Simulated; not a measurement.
# CH4S (triplet): one geometry, many settings at distance C1–H5 along a hydrogen transfer = 1.399 Å

What do other methods and options give for CH4S (triplet) at this geometry, and how long do they take?

Computed with an electronic-structure code, Gaussian basis. Level: the settings change from run to run.

7 further runs of the same task are left out: 7 that didn't finish.

### Step 1. The system

The geometry derives from fragments relaxed apart (PBE0/def2-TZVP) and kept rigid, so it is no stationary point. A hydrogen atom is moved between rigid fragments.

6 atoms, charge 0, spin multiplicity 3.

Atoms are counted from 1 here; the program's logs count them from 0.

Bond lengths: C1–H2 1.090 Å, C1–H3 1.090 Å, C1–H4 1.090 Å, H5–S6 1.431 Å. Angles: H2–C1–H3 109.5°, H2–C1–H4 109.5°, H3–C1–H4 109.5°.

### Step 2. HF/cc-pVDZ

Input file in.yaml:

```yaml
crystal:
  periodic: [false, false, false]
  atoms:
    - {symbol: C, position_ang: [-1.892758, 0.000000, 0.000000]}
    - {symbol: H, position_ang: [-2.255964, 1.027301, 0.000000]}
    - {symbol: H, position_ang: [-2.255964, -0.513650, 0.889668]}
    - {symbol: H, position_ang: [-2.255964, -0.513650, -0.889669]}
    - {symbol: H, position_ang: [-0.493758, 0.000000, 0.000000]}
    - {symbol: S, position_ang: [0.937242, 0.000000, 0.000000]}
basis:
  gaussian: {orbitals: cc-pVDZ}
magnetization: {spin_polarized: false, initial_magnetization: 2}
hamiltonian: {xc: hf}
output: {orbitals: {seedname: orbitals}}
```

The run is started by

```
> dft run in.yaml --threads 1 --pin off --events-out ev --progress --plain --max-ram 2393MiB
```

Standard output:

```text
Functional definition: HF
  name "HF"
  cite "Fock, Z. Phys. 61, 126 (1930) doi:10.1007/BF01340294"
  parent pbe
  exchange = exact_x
  correlation = 0
498 factors; integrals over basis functions are off by at most 1.4e-3 eV
mean field evaluation 1: about -11907.1885 eV, gradient 1.5e1 eV
mean field evaluation 2: about -11907.2199 eV, gradient 1.5e1 eV
mean field evaluation 4: about -11908.1238 eV, gradient 2.1e0 eV
mean field evaluation 8: about -11908.1505 eV, gradient 2.2e-1 eV
mean field evaluation 16: about -11908.1525 eV, gradient 6.6e-6 eV
mean field evaluation 32: about -11908.1525 eV, gradient 3.7e-4 eV
mean field evaluation 64: about -11908.1476 eV, gradient 7.7e-1 eV
mean field evaluation 96: about -11908.1525 eV, gradient 2.1e-5 eV
mean field -11908.15249881 eV, -437.6165326954 hartree, gradient 2.9e-6 eV, S^2 2.000000; 4 other end points of the search recorded, 0 dependent functions left out
reference -11908.15249881 eV, -437.6165326954 hartree; 14, 12 occupied and 38, 40 virtual orbitals, 498 factors
Total energy: -11908.15249881 eV, -437.6165326954 hartree
```

Wall time 1.1 s (1 thread of Arm Neoverse V1, shared host).

### Step 3. BCCD(T) on UHF/cc-pVDZ

in.yaml: that of step 2 with these lines changed.

```diff
@@ -11,4 +11,5 @@
   gaussian: {orbitals: cc-pVDZ}
-magnetization: {spin_polarized: false, initial_magnetization: 2}
-hamiltonian: {xc: hf}
-output: {orbitals: {seedname: orbitals}}
+magnetization: {spin_polarized: true, initial_magnetization: 2}
+hamiltonian: {pseudopotentials: {relativity: scalar}}
+correlation: {method: bccd_t, electrons: outside_noble_gas}
+scf: {lower_state_search: off}
```

Same command.

Standard output, shortened:

```text
Functional definition: HF
  name "HF"
  cite "Fock, Z. Phys. 61, 126 (1930) doi:10.1007/BF01340294"
  parent pbe
[...]
498 factors; integrals over basis functions are off by at most 1.4e-3 eV
[...]
mean field -11935.01325745 eV, -438.6036473688 hartree, gradient 1.8e-6 eV, S^2 2.038456; 0 other end points of the search recorded, 0 dependent functions left out
6 core orbitals not correlated: weight in the atoms' cores, before any rotation towards them, 1.000 or more for the frozen orbitals, at most 0.000 for the correlated occupied ones
reference -11935.01325745 eV, -438.6036473688 hartree; 8, 6 occupied and 38, 40 virtual orbitals, 498 factors
second order -6.99341200 eV of doubles, -0.00000000 eV of singles
cycle   1  -7.83975494 eV  change   -8.5e-1 eV  update   6.5e-2
[...]
cycle  10  -8.13626974 eV  change   -1.4e-7 eV  update   9.4e-6
perturbative correction -0.19644215 eV, -0.0072191157 hartree
Total energy: -11943.34596934 eV, -438.9098688826 hartree
Relativity: scalar
Checks for a lower state left out: stability, starts, cluster_reference, orbital_swaps, neighbouring_geometries, increment
```

Run time: 2.1 s. Hardware: 1 thread of Arm Neoverse V1, shared host.

From the report: ⟨S²⟩ of the determinant 2.038 (pure triplet: 2.00); correlation -8.3327 eV; largest double amplitude 0.07.

### Step 4. BCCD(T) on ROHF/cc-pVDZ

in.yaml: that of step 3 with these lines changed.

```diff
@@ -11,5 +11,5 @@
   gaussian: {orbitals: cc-pVDZ}
-magnetization: {spin_polarized: true, initial_magnetization: 2}
-hamiltonian: {pseudopotentials: {relativity: scalar}}
+magnetization: {spin_polarized: false, initial_magnetization: 2}
 correlation: {method: bccd_t, electrons: outside_noble_gas}
+accuracy: high
 scf: {lower_state_search: off}
```

Same command.

Standard output, shortened:

```text
Functional definition: HF
  name "HF"
  cite "Fock, Z. Phys. 61, 126 (1930) doi:10.1007/BF01340294"
  parent pbe
[...]
1157 factors; integrals over basis functions are off by at most 3.5e-9 eV
[...]
mean field -11908.15253968 eV, -437.6165341977 hartree, gradient 5.5e-8 eV, S^2 2.000000; 0 other end points of the search recorded, 0 dependent functions left out
6 core orbitals not correlated: weight in the atoms' cores, before any rotation towards them, 1.000 or more for the frozen orbitals, at most 0.000 for the correlated occupied ones
reference -11908.15253968 eV, -437.6165341977 hartree; 8, 6 occupied and 38, 40 virtual orbitals, 1157 factors
second order -7.22493520 eV of doubles, -0.18388704 eV of singles
cycle   1  -8.20180174 eV  change   -7.9e-1 eV  update   6.4e-2
[...]
cycle  21  -8.47099244 eV  change   6.6e-10 eV  update   1.3e-9
perturbative correction -0.19639310 eV, -0.0072173133 hartree
Total energy: -11916.81992523 eV, -437.9350547414 hartree
Checks for a lower state left out: stability, starts, cluster_reference, orbital_swaps, neighbouring_geometries, increment
```

It took 5.5 s on 1 thread of Arm Neoverse V1, shared host; peak memory 0.29 GiB.

From the report: correlation -8.6674 eV; largest double amplitude 0.07.

### Step 5. CCSDT/6-31G

in.yaml: that of step 4 with these lines changed.

```diff
@@ -10,6 +10,6 @@
 basis:
-  gaussian: {orbitals: cc-pVDZ}
-magnetization: {spin_polarized: false, initial_magnetization: 2}
-correlation: {method: bccd_t, electrons: outside_noble_gas}
+  gaussian: {orbitals: 6-31G}
+magnetization: {spin_polarized: true, initial_magnetization: 2}
+hamiltonian: {xc: {name: PBE0}}
+correlation: {method: ccsdt, electrons: valence}
 accuracy: high
-scf: {lower_state_search: off}
```

Same command.

Standard output, shortened:

```text
Functional definition: PBE0
  name "PBE0"
  cite "Adamo & Barone, J. Chem. Phys. 110, 6158 (1999) doi:10.1063/1.478522"
  cite "Perdew, Burke & Ernzerhof, Phys. Rev. Lett. 77, 3865 (1996) doi:10.1103/PhysRevLett.77.3865"
  parent pbe
[...]
698 factors; integrals over basis functions are off by at most 4.0e-9 eV
[...]
mean field -11927.92023242 eV, -438.3429835067 hartree, gradient 1.8e-11 eV, S^2 2.007458; 3 other end points of the search recorded, 0 dependent functions left out
6 core orbitals not correlated: weight in the atoms' cores, before any rotation towards them, 1.000 or more for the frozen orbitals, at most 0.000 for the correlated occupied ones
reference -11906.77846609 eV, -437.5660379244 hartree; 8, 6 occupied and 16, 18 virtual orbitals, 698 factors
second order -3.49229335 eV of doubles, -0.10959125 eV of singles
cycle   1  -4.02325501 eV  change   -4.3e-1 eV  update   6.0e-2
[...]
cycle  23  -4.34422482 eV  change  -8.8e-11 eV  update   1.4e-9
Total energy: -11911.12269091 eV, -437.7256852419 hartree
```

Run time: 50 s. Hardware: 1 thread of Arm Neoverse V1, shared host.

From the report: ⟨S²⟩ of the determinant 2.007 (pure triplet: 2.00); correlation -4.3442 eV; T1 0.011; largest double amplitude 0.07. The orbitals are Kohn-Sham ones, so correlation energy and T1 don't compare with those on Hartree-Fock orbitals.

### Step 6. The runs in one table

Where basis and cores are those of an earlier UCCSDT(Q)/cc-pVDZ run (-11916.8555 eV), and the state is the same kind, the miss against it is given.

```tsv
level	correlated	functions	energy (eV)	from UCCSDT(Q) (meV)	time
HF/cc-pVDZ		52	-11908.1525	8703.0	1.1 s
BCCD(T) on UHF/cc-pVDZ (relativity set)	outside noble gas	52	-11943.3460		2.1 s
BCCD(T) on ROHF/cc-pVDZ	outside noble gas	52	-11916.8199	35.6	5.5 s
CCSDT/6-31G (on PBE0 orbitals)	valence	30	-11911.1227		50 s
```

### Step 7. Summary of results

```
quantity                                 value
    runs                                     4
quickest                     HF/cc-pVDZ, 1.1 s
 slowest  CCSDT/6-31G (on PBE0 orbitals), 50 s
```

What this shows: Total energies in different bases, with other cores or another treatment of relativity can't be set against each other. CCSDT/6-31G (on PBE0 orbitals) took 43 times as long as HF/cc-pVDZ; the jobs differ in more than the method. Hartree-Fock, CASSCF and CASCI lack dynamic correlation by design.
